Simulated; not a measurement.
According to DFT-r²SCAN with PAW potentials, Sc in the hcp (Mg type) structure (P6_3/mmc) relaxes to a = 3.331 Å, c = 5.194 Å. Sc has 12 nearest neighbours from 3.23 Å (anticuboctahedral).

Electronic character: metallic (no gap).

Measured, for comparison: V (Å³/atom) 24.77 [static lattice; 0 K; as given in K. Lejaeghere, V. Van Speybroeck, G. Van Oost et al., Critical reviews in solid state and materials sciences (2013), arXiv:1204.2733] against 24.95. The calculation is for a static lattice.

Symmetry was held in the r²SCAN relaxation. The run is not spin-polarised. Axis ratios of metals converge slowly with the k-mesh, so a and c are less sure than the volume.

Potentials: the earlier of the program's two PAW sets. The files were generated under PBE; for other functionals the program regenerates the frozen cores, and for LDA and PBEsol the local potential too.
